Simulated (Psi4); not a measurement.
**NO (nitric oxide): a chain of runs**

Wanted: a structure relaxation (UB3LYP-D3(BJ)/def2-TZVP), then the harmonic vibrations of NO (nitric oxide). 

The calculation is run with Psi4 1.11.

**Measured values to compare with.**

NIST CCCBDB quotes, for the gas: dipole moment 0.15 D.

How close the calculation comes is told below.

## 1. The system as given

NO has 2 atoms, charge 0, and is taken as a doublet. SMILES: `[N]=O`. Geometry: relaxed at PBE0-D4/def2-TZVP. The run starts from this shape.

Bond lengths: N1–O2 1.140 Å.

## 2. A geometry optimisation at UB3LYP-D3(BJ)/def2-TZVP (density fitting) (run 1)

Contents of no.py:

```python
import psi4

psi4.set_memory(1600000000)
psi4.set_num_threads(1)
psi4.core.set_output_file('output.dat', False)

m = psi4.geometry("""
0 2
N     -0.483620     0.177030    -0.243990
O      0.483620    -0.177030     0.243990
""")

options = {'basis': 'def2-TZVP', 'reference': 'uks', 'geom_maxiter': 60}
psi4.set_options(options)

e_tot, wfn = psi4.optimize('b3lyp-d3bj', return_wfn=True)
print(f'total energy {e_tot:.8f} hartree = {e_tot * 27.211386:.5f} eV')
print(m.to_string(dtype='xyz', units='Angstrom'))
for k, v in sorted(psi4.core.scalar_variables().items()):
    print(f'{k:45s} {v:18.10f}')
```

Command:

```
$ python no.py
```

output.dat:

```text
[...]
  Running in c2v symmetry.
[...]
  Nuclear repulsion =   26.000310596404550
[...]
  Multiplicity = 2
[...]
  Nalpha       = 8
  Nbeta        = 7
[...]
    Number of basis functions: 62
[...]
   @DF-UKS iter   1:  -129.91798698178459   -3.38305e-01   8.22631e-03 ADIIS/DIIS
[...]
   @DF-UKS iter   8:  -129.94781982241983   -2.18847e-12   5.67301e-09 DIIS
[...]
   @S^2 Observed:                7.531835812E-01
[...]
    Orbital Energies [Eh]
    ---------------------
    Alpha Occupied:
       1A1   -19.271024     2A1   -14.459212     3A1    -1.257673
       4A1    -0.694671     1B1    -0.547061     1B2    -0.519866
       5A1    -0.494135     2B1    -0.222605
    Alpha Virtual:
       2B2    -0.111901     6A1     0.177958     7A1     0.247427
       3B1     0.298494     3B2     0.302319     8A1     0.375864
       4B1     0.455431     4B2     0.462296     9A1     0.516239
      10A1     0.728616     1A2     0.918102    11A1     0.919912
       5B1     1.119317     5B2     1.120070    12A1     1.456591
       2A2     1.516242    13A1     1.517420    14A1     1.818235
[...]
  @DF-UKS Final Energy:  -129.94781982241983
   => Energetics <=
    Nuclear Repulsion Energy =             25.8830847573595157
    One-Electron Energy =                -228.2067404305940386
    Two-Electron Energy =                  84.8053936811569002
    DFT Exchange-Correlation Energy =     -12.4289777940709509
    Empirical Dispersion Energy =          -0.0005800362712643
    VV10 Nonlocal Energy =                  0.0000000000000000
    Total Energy =                       -129.9478198224198309
[...]
 Multipole Moments:
 ------------------------------------------------------------------------------------
     Multipole            Electronic (a.u.)      Nuclear  (a.u.)        Total (a.u.)
 ------------------------------------------------------------------------------------
 L = 1.  Multiply by 2.5417464519 to convert [e a0] to [Debye]
 Dipole X            :          0.0000000            0.0000000            0.0000000
 Dipole Y            :          0.0000000           -0.0000000           -0.0000000
 Dipole Z            :          0.0467652            0.0043411            0.0511063
 Magnitude           :                                                    0.0511063
[...]
  -Total Gradient:
     Atom            X                  Y                   Z
    ------   -----------------  -----------------  -----------------
       1        0.000000000000     0.000000000000     0.000039396182
       2       -0.000000000000     0.000000000000    -0.000044503860
[...]
    Final optimized geometry and variables:
    Molecular point group: c2v
    Full point group: C_inf_v
    Geometry (in Angstrom), charge = 0, multiplicity = 2:
    N            0.000000000000     0.000000000000    -0.610468016427
    O           -0.000000000000    -0.000000000000     0.534446667249
[...]
```

On the terminal:

```text
Some dependencies such as QCElemental have not yet finished migration to pydantic v2. If issues are encountered please downgrade pydantic or upgrade QCElemental as appropriate
Optimizer: Optimization complete!
total energy -129.94781982 hartree = -3536.06029 eV
2
0 2 NO
N                     0.000000000000     0.000000000000    -0.610468016427
O                     0.000000000000     0.000000000000     0.534446667249

B3LYP-D3(BJ) DISPERSION CORRECTION ENERGY          -0.0005800363
CURRENT ENERGY                                   -129.9478198224
CURRENT REFERENCE ENERGY                         -129.9478198224
DD SOLVATION ENERGY                                 0.0000000000
DFT FUNCTIONAL TOTAL ENERGY                      -129.9472397861
DFT TOTAL ENERGY                                 -129.9478198224
DFT VV10 ENERGY                                     0.0000000000
DFT XC ENERGY                                     -12.4289777941
DISPERSION CORRECTION ENERGY                       -0.0005800363
GRID ELECTRONS ALPHA                                7.9999997687
GRID ELECTRONS BETA                                 6.9999998569
GRID ELECTRONS TOTAL                               14.9999996256
NUCLEAR REPULSION ENERGY                           25.8830847574
ONE-ELECTRON ENERGY                              -228.2067404306
OPTIMIZATION ITERATIONS                             3.0000000000
PCM POLARIZATION ENERGY                             0.0000000000
PE ENERGY                                           0.0000000000
SCF ITERATION ENERGY                             -129.9478198224
SCF ITERATIONS                                      8.0000000000
SCF TOTAL ENERGY                                 -129.9478198224
TWO-ELECTRON ENERGY                                84.8053936812
XC GRID RADIAL POINTS                              75.0000000000
XC GRID SPHERICAL POINTS                          302.0000000000
XC GRID TOTAL POINTS                            43236.0000000000
```

Run time: 16 s. Hardware: 1 thread of AMD EPYC 7R43 (Zen 3), shared host; peak memory 0.31 GiB.

Steps, from the record of the run:

```
step  energy from the first frame kept (eV)  largest force (eV/Å)
   0                                 0.0000                0.5669
   1                                -0.0014                0.1160
   2                                -0.0015                0.0023
```

After the run. Bond lengths: N1–O2 1.145 Å.

## 3. The harmonic vibrations at UB3LYP-D3(BJ)/def2-TZVP (density fitting) (run 2)

Contents of job.dat:

```
memory 1.6 GB

molecule {
  0 2
  N
  O 1 1.144915
}

set {
  basis                      def2-TZVP
  reference                  uks
  t                          298.15
  rotational_symmetry_number 1
}

result, w = frequencies('b3lyp-d3(bj)', return_wfn=True)
```

Command:

```
$ psi4 -n 1 job.dat job.out
```

job.out, shortened:

```text
[...]
  Running in c2v symmetry.
[...]
  Nuclear repulsion =   25.883077606215309
[...]
  Multiplicity = 2
[...]
  Nalpha       = 8
  Nbeta        = 7
[...]
    Number of basis functions: 62
[...]
   @DF-UKS iter   1:  -129.91856693433627   -3.49537e-01   8.15321e-03 DIIS/ADIIS
[...]
  Running in cs symmetry.
[...]
   @DF-UKS iter  11:  -129.94781982246062   -2.20552e-11   6.62770e-09 DIIS
[...]
   @S^2 Observed:                7.531835888E-01
[...]
  @DF-UKS Final Energy:  -129.94781982246062
   => Energetics <=
    Nuclear Repulsion Energy =             25.8830683492572646
    One-Electron Energy =                -228.2067085336821606
    Two-Electron Energy =                  84.8053775048738459
    DFT Exchange-Correlation Energy =     -12.4289771066403745
    Empirical Dispersion Energy =          -0.0005800362691794
    VV10 Nonlocal Energy =                  0.0000000000000000
    Total Energy =                       -129.9478198224606160
[...]
 Multipole Moments:
 ------------------------------------------------------------------------------------
     Multipole            Electronic (a.u.)      Nuclear  (a.u.)        Total (a.u.)
 ------------------------------------------------------------------------------------
 L = 1.  Multiply by 2.5417464519 to convert [e a0] to [Debye]
 Dipole X            :          0.0000000            0.0000000            0.0000000
 Dipole Y            :          0.0000396            0.0000037            0.0000432
 Dipole Z            :          0.0467644            0.0043411            0.0511055
 Magnitude           :                                                    0.0511055
[...]
  -Total Gradient:
     Atom            X                  Y                   Z
    ------   -----------------  -----------------  -----------------
       1        0.000000000000     0.000000032044     0.000037888223
       2        0.000000000000    -0.000000036364    -0.000042995869
[...]
  ==> Harmonic Vibrational Analysis <==
[...]
  Freq [cm^-1]                1977.2384
[...]
  IR activ [km/mol]            39.7427
[...]
  Total E_0, Enthalpy at 0 [K]                                                         -129.94331534 [Eh]
[...]
  Total H, Enthalpy at  298.15 [K]                                                     -129.94001005 [Eh]
[...]
  Total G, Gibbs energy at  298.15 [K]                                                 -129.96329817 [Eh]
[...]
```

It took 27 s on 1 thread of AMD EPYC 7R43 (Zen 3), shared host; peak memory 0.31 GiB.

## 4. Outcome

| quantity | value |
| --- | --- |
| run 1, UB3LYP-D3(BJ)/def2-TZVP: total energy at the end | -129.94782 Eh |
| run 1, UB3LYP-D3(BJ)/def2-TZVP: dipole moment | 0.13 D |
| run 1, UB3LYP-D3(BJ)/def2-TZVP: HOMO energy (highest over α and β) | -6.06 eV |
| run 1, UB3LYP-D3(BJ)/def2-TZVP: LUMO energy (lowest over α and β) | -3.04 eV |
| run 1, UB3LYP-D3(BJ)/def2-TZVP: bond length | 1.145 Å |
| run 1, UB3LYP-D3(BJ)/def2-TZVP: dispersion energy | -1.52 kJ/mol |
| run 1, UB3LYP-D3(BJ)/def2-TZVP: ⟨S²⟩ | 0.753 |
| run 2, UB3LYP-D3(BJ)/def2-TZVP: harmonic wavenumber | 1977 cm⁻¹ |
| run 2, UB3LYP-D3(BJ)/def2-TZVP: zero-point energy | 11.8 kJ/mol |
| run 2, UB3LYP-D3(BJ)/def2-TZVP: ideal-gas entropy at 298.15 K (symmetry number 1 as used) | 49.0 cal/(mol K) |

The optimisation (run 1, UB3LYP-D3(BJ)/def2-TZVP) took 3 steps and changed the energy by -0.001 eV. The one mode (run 2, UB3LYP-D3(BJ)/def2-TZVP) is real, so the shape is a minimum at this level. The measured dipole moment is 0.15 D (NIST CCCBDB); the computed value is 0.02 D (13 %) too low.
